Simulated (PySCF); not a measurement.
# HF (hydrogen fluoride): a chain of runs

We compute a series of 20 runs (PBE0-D4/def2-TZVP, CCSD(T)/def2-TZVPP, RI-MP2/def2-QZVPP, PBE-D4/def2-TZVPP, r2SCAN-D4/def2-TZVPP, B3LYP-D4/def2-TZVPP, PBE0-D4/def2-TZVPP, wB97M-V/def2-TZVPP, and more) of FH. 

The calculation is run with PySCF 2.14.0.

**What was measured.**

NIST CCCBDB quotes, for the gas: dipole moment 1.82 D; vertical ionisation energy 16.12 eV.

How close the calculation comes is told below.

**1. Starting point**

The species is HF (2 atoms), meant as a singlet with charge 0. SMILES: `F`. All atoms were displaced at random from a relaxed shape. The run starts from this shape.

Bond lengths: F1–H2 0.927 Å.

**2. A geometry optimisation at PBE0-D4/def2-TZVP (density fitting with def2-universal-jkfit) (run 1)**

Input file input.xyz:

```xyz
2
FH
F     -0.435847     0.161578    -0.174132
H      0.369805    -0.153939     0.157515
```

Input file calc.py:

```python
from pyscf import gto, dft
from pyscf.geomopt.geometric_solver import kernel as optimise

mol = gto.Mole()
mol.atom = 'input.xyz'
mol.spin = 0
mol.basis = 'def2-tzvp'
mol.max_memory = 1860
mol.verbose = 3
mol.build()

ks = dft.RKS(mol, xc='pbe0')
ks = ks.density_fit(auxbasis='def2-universal-jkfit')
ks.conv_tol = 1e-09
ks.max_cycle = 100
ks.grids.level = 4
ks.disp = 'd4'
converged, mol_eq = optimise(ks, maxsteps=100)
print('converged:', converged)
print(mol_eq.tostring())

ks.reset(mol_eq)
mol = mol_eq
ks.kernel()
energy = ks.e_tot
print('E(%s) = %.9f' % ('PBE0', energy))
```

The run is started by

```sh
$ OMP_NUM_THREADS=1 python calc.py
```

What it wrote:

```text
maxiter                   100
----------------------------------------------------------
Custom engine selected.
Bonds will be generated from interatomic distances less than 1.20 times sum of covalent radii
6 internal coordinates being used (instead of 6 Cartesians)
Internal coordinate system (atoms numbered from 1):
Distance 1-2
Translation-X 1-2
Translation-Y 1-2
Translation-Z 1-2
Rotation-A 1-2
Rotation-B 1-2
Rotation-C 1-2
> ===== Optimization Info: ====
> Job type: Energy minimization
> Maximum number of optimization cycles: 100
> Initial / maximum trust radius (Angstrom): 0.100 / 0.300
> Convergence Criteria:
> Will converge when all 5 criteria are reached:
>  |Delta-E| < 1.00e-06
>  RMS-Grad  < 3.00e-04
>  Max-Grad  < 4.50e-04
>  RMS-Disp  < 1.20e-03
>  Max-Disp  < 1.80e-03
> === End Optimization Info ===

Geometry optimization cycle 1
Cartesian coordinates (Angstrom)
 Atom        New coordinates             dX        dY        dZ
   F  -0.435847   0.161578  -0.174132    0.000000  0.000000  0.000000
   H   0.369805  -0.153939   0.157515    0.000000  0.000000  0.000000

WARN: Mole.unit (angstrom) is changed to Bohr

converged SCF energy = -100.39189273209
--------------- DFRKS_Scanner gradients ---------------
         x                y                z
0 F    -0.0065983980     0.0025826308    -0.0027162936
1 H     0.0065979741    -0.0025839572     0.0027160557
----------------------------------------------
cycle 1: E = -100.391892732  dE = -100.392  norm(grad) = 0.0107319
Step    0 : Gradient = 7.589e-03/7.589e-03 (rms/max) Energy = -100.3918927321
Hessian Eigenvalues: 5.00000e-02 5.00000e-02 5.00000e-02 ... 5.00000e-02 5.00000e-02 6.33214e-01

Geometry optimization cycle 2
Cartesian coordinates (Angstrom)
 Atom        New coordinates             dX        dY        dZ
   F  -0.433081   0.160528  -0.172992    0.002766 -0.001050  0.001140
   H   0.367048  -0.152861   0.156380   -0.002757  0.001078 -0.001135
converged SCF energy = -100.391940245526
--------------- DFRKS_Scanner gradients ---------------
         x                y                z
0 F    -0.0002481886     0.0000956908    -0.0001022199
1 H     0.0002472843    -0.0000968530     0.0001017926
----------------------------------------------
cycle 2: E = -100.391940246  dE = -4.75134e-05  norm(grad) = 0.00040261
Step    1 : Displace = 3.171e-03/3.171e-03 (rms/max) Trust = 1.000e-01 (=) Grad = 2.847e-04/2.850e-04 (rms/max) E (change) = -100.3919402455 (-4.751e-05) Quality = 1.045
Hessian Eigenvalues: 4.99999e-02 5.00000e-02 5.00000e-02 ... 5.00000e-02 5.00000e-02 6.09459e-01

Geometry optimization cycle 3
Cartesian coordinates (Angstrom)
 Atom        New coordinates             dX        dY        dZ
   F  -0.432958   0.160515  -0.172940    0.000123 -0.000013  0.000052
   H   0.366945  -0.152822   0.156338   -0.000103  0.000039 -0.000042
converged SCF energy = -100.391940310376
--------------- DFRKS_Scanner gradients ---------------
         x                y                z
0 F     0.0000054616    -0.0000036513     0.0000021974
1 H    -0.0000063897     0.0000024982    -0.0000026322
----------------------------------------------
cycle 3: E = -100.39194031  dE = -6.48503e-08  norm(grad) = 1.00989e-05
Step    2 : Displace = 1.236e-04/1.236e-04 (rms/max) Trust = 1.414e-01 (+) Grad = 7.141e-06/7.348e-06 (rms/max) E (change) = -100.3919403104 (-6.485e-08) Quality = 0.975
Hessian Eigenvalues: 4.99999e-02 5.00000e-02 5.00000e-02 ... 5.00000e-02 5.00000e-02 6.09459e-01
Converged! =D

converged: True
F          -0.43295798        0.16051472       -0.17294018
H           0.36694484       -0.15282208        0.15633761
converged SCF energy = -100.391940310512
E(PBE0) = -100.391940311
```

Wall time 2.2 s (1 thread of AMD EPYC 9B45 (Zen 5), shared host); peak memory 0.33 GiB.

The path in brief:

```tsv
step	energy from the first frame kept (eV)	largest force (eV/Å)
0	0.0000	0.3902
1	-0.0013	0.0147
2	-0.0013	0.0004
```

After the run. Bond lengths: F1–H2 0.920 Å.

**3. Vibrational wavenumbers at PBE0-D4/def2-TZVP (density fitting with def2-universal-jkfit) (run 2)**

Input file mol.xyz:

```xyz
2
FH
F      0.000000     0.000000    -0.460013
H      0.000000     0.000000     0.460013
```

Input file input.py:

```python
# F
import numpy
from pyscf import gto, dft, symm
from pyscf.hessian import thermo

mol = gto.M(
    atom='mol.xyz',
    verbose=3,
    basis='def2-tzvp',
    spin=0,
    max_memory=1860,
)

calc0 = dft.RKS(mol, xc='pbe0')
calc0 = calc0.density_fit(auxbasis='def2-universal-jkfit')
calc0.disp = 'd4'
calc0.max_cycle = 100
calc0.conv_tol = 1e-09
calc0.grids.level = 4
calc0.kernel()

e_tot = calc0.e_tot
print('Final energy', e_tot)
hess = calc0.Hessian().kernel()
modes = thermo.harmonic_analysis(mol, hess)
print('frequencies (1/cm)', numpy.round(modes['freq_wavenumber'], 1))
symm.geom.TOLERANCE = 1e-3  # for the symmetry number
th = thermo.thermo(calc0, modes['freq_au'], 298.15, 101325)
thermo.dump_thermo(mol, th)
```

The run is started by

```sh
$ OMP_NUM_THREADS=1 python input.py
```

What it wrote:

```text
converged SCF energy = -100.391940281932
Final energy -100.3919402819323

WARN: DFTD4 does not support analytical Hessian, using finite difference.

WARN: Mole.unit (angstrom) is changed to Bohr

frequencies (1/cm) [4152.7]
temperature 298.1500 [K]
pressure 101325.00 [Pa]
Rotational constants [GHz] inf 623.74687 623.74687
Symmetry number 1
Zero-point energy (ZPE) 0.00946 [Eh]   24838.923 [J/mol]
                           tot       elec      trans        rot        vib
Entropy [J/mol/K]       173.537      0.000    146.112     27.426      0.000
Cv [J/mol/K]             20.786      0.000     12.472      8.314      0.000
Cp [J/mol/K]             29.101      0.000     20.786      8.314      0.000
Internal energy [J/mol]                      3718.434   2478.956  24838.923
Internal energy [Eh]   -100.38012  -100.39194
Enthalpy [J/mol]                             6197.391   2478.956  24838.923
Enthalpy [Eh]          -100.37917
Gibbs free energy [J/mol]                  -37365.800  -5698.039  24838.923
Gibbs free energy [Eh] -100.39888
```

It took 2.6 s on 1 thread of AMD EPYC 9B45 (Zen 5), shared host; peak memory 0.42 GiB.

**4. The energy at CCSD(T)/def2-TZVPP (run 3)**

Input file run.py:

```python
from pyscf import gto, scf, cc

mol = gto.M(
    atom='''
F   -0.432958   0.160515  -0.172940
H    0.366945  -0.152822   0.156338
''',
    max_memory=1860,
    verbose=3,
    basis='def2-tzvpp',
    spin=0,
)

mf = scf.RHF(mol)
mf.conv_tol = 1e-10
mf.kernel()
if not mf.converged:
    mf = mf.newton().run(mf.mo_coeff, mf.mo_occ)

mycc = cc.CCSD(mf, frozen=1)
mycc.kernel()
e_t = mycc.ccsd_t()
energy = mycc.e_tot + e_t
print('E = %.10f Eh' % energy)
```

The run is started by

```sh
$ OMP_NUM_THREADS=1 python run.py
```

What it wrote:

```text
converged SCF energy = -100.06519725125
E(CCSD) = -100.3382775192593  E_corr = -0.2730802680092958
CCSD(T) correction = -0.00625970084771824
E = -100.3445372201 Eh
```

Run time: 0.68 s. Hardware: 1 thread of AMD EPYC 9B45 (Zen 5), shared host; peak memory 0.12 GiB.

Runs 4 to 19 aren't shown in full; the table further down has their settings and results.

**5. The doublet cation: the energy at UB3LYP/6-31G(d) (spherical functions) (run 20)**

Input file input.py:

```python
from pyscf import gto, dft

mol = gto.M(
    atom='''
F     -0.432958     0.160515    -0.172940
H      0.366945    -0.152822     0.156338
''',
    verbose=3,
    charge=1,
    spin=1,
    max_memory=1860,
    basis='6-31g*',
)

mf = dft.UKS(mol)
mf.xc = 'b3lyp'
mf.conv_tol = 1e-10
mf.grids.level = 5
mf.kernel()
if not mf.converged:
    mf = mf.newton().run(mf.mo_coeff, mf.mo_occ)

etot = mf.e_tot
print(f'total energy: {etot:.8f} hartree')
```

The run is started by

```sh
$ OMP_NUM_THREADS=1 python input.py
```

What it wrote:

```text
WARN: HOMO -0.510166393970778 >= LUMO -0.510166393970779

converged SCF energy = -99.8389885913303  <S^2> = 0.7514114  2S+1 = 2.0014109
total energy: -99.83898859 hartree
```

Run time: 1.1 s. Hardware: 1 thread of AMD EPYC 9B45 (Zen 5), shared host; peak memory 0.17 GiB.

**6. All runs side by side**

```tsv
run	level	task	optimizer	partner	energy (Eh)	dipole moment (D) of the reference	HOMO energy (eV)	LUMO energy (eV)	wall time
1	PBE0-D4/def2-TZVP (density fitting with def2-universal-jkfit)	optimise	geomeTRIC	base	-100.391940	1.93	-11.64	0.83	2.2 s
2	PBE0-D4/def2-TZVP (density fitting with def2-universal-jkfit)	frequencies	–	base	-100.391940	1.93	-11.64	0.83	2.6 s
3	CCSD(T)/def2-TZVPP	energy	–	base	-100.344537	1.96	-17.62	3.46	0.68 s
4	RI-MP2/def2-QZVPP (density fitting with def2-universal-jkfit)	energy	–	base	-100.367795	1.95	-17.67	2.76	0.64 s
5	PBE-D4/def2-TZVPP	energy	–	base	-100.393469	1.80	-9.38	-0.08	3.6 s
6	r2SCAN-D4/def2-TZVPP	energy	–	base	-100.446668	1.84	-9.93	0.90	6 s
7	B3LYP-D4/def2-TZVPP	energy	–	base	-100.492837	1.85	-11.34	0.32	5.4 s
8	PBE0-D4/def2-TZVPP	energy	–	base	-100.394104	1.85	-11.65	0.84	3.3 s
9	wB97M-V/def2-TZVPP	energy	–	base	-100.460725	1.84	-14.24	2.27	6.9 s
10	B2PLYP/def2-TZVPP	energy	–	base	-100.437577	1.90	-13.94	1.63	2.9 s
11	SVWN5/def2-TZVPP	energy	–	base	-99.842507	1.85	-9.58	-0.11	1.4 s
12	M06-2X/def2-TZVPP	energy	–	base	-100.453182	1.88	-13.98	1.36	4.5 s
13	B3LYP/6-31G* (spherical functions)	energy	–	base	-100.417950	1.85	-10.24	1.87	0.72 s
14	HF/STO-3G	energy	–	base	-98.571103	1.29	-12.63	17.03	0.34 s
15	UCCSD(T)/def2-TZVPP	energy	–	cation	-99.756066	–	-33.06	-11.68	1.3 s
16	UPBE-D4/def2-TZVPP	energy	–	cation	-99.796988	–	-24.13	-23.03	5.1 s
17	UB3LYP-D4/def2-TZVPP	energy	–	cation	-99.895568	–	-26.28	-21.21	6 s
18	UPBE0-D4/def2-TZVPP	energy	–	cation	-99.804955	–	-26.62	-20.36	3.6 s
19	U-wB97M-V/def2-TZVPP	energy	–	cation	-99.870648	–	-29.17	-17.79	5.4 s
20	UB3LYP/6-31G* (spherical functions)	energy	–	cation	-99.838989	–	-26.16	-21.18	1.1 s
```

**7. Outcome**

```
                                                               quantity         value
                                   doublet cation, run 20: total energy  -99.83899 Eh
             doublet cation, run 20: HOMO energy (highest over α and β)     -26.16 eV
              doublet cation, run 20: LUMO energy (lowest over α and β)     -21.18 eV
                                           doublet cation, run 20: ⟨S²⟩         0.751
 vertical ionisation energy (to the doublet cation), CCSD(T)/def2-TZVPP     16.013 eV
  vertical ionisation energy (to the doublet cation), PBE-D4/def2-TZVPP     16.231 eV
vertical ionisation energy (to the doublet cation), B3LYP-D4/def2-TZVPP     16.253 eV
 vertical ionisation energy (to the doublet cation), PBE0-D4/def2-TZVPP     16.032 eV
 vertical ionisation energy (to the doublet cation), wB97M-V/def2-TZVPP     16.057 eV
       vertical ionisation energy (to the doublet cation), B3LYP/6-31G*     15.754 eV
```

In words: At CCSD(T)/def2-TZVPP: the vertical ionisation energy comes to 16.01 eV (369 kcal/mol). The measured vertical value is 16.12 eV (NIST CCCBDB): this level is 0.11 eV (0.7 %) too low. At PBE-D4/def2-TZVPP: removing an electron at fixed nuclei costs 16.23 eV (374 kcal/mol). −ε(HOMO) before ionisation, 9.38 eV, is 6.85 eV below this ionisation energy. The measured vertical value is 16.12 eV (NIST CCCBDB): this level is 0.11 eV (0.7 %) too high. At B3LYP-D4/def2-TZVPP: removing an electron at fixed nuclei costs 16.25 eV (1568 kJ/mol). Totals of different functionals can't be ranked against each other. In run 14 the basis is minimal, so the values are rough. All runs together took 64 s, the longest 6.9 s.
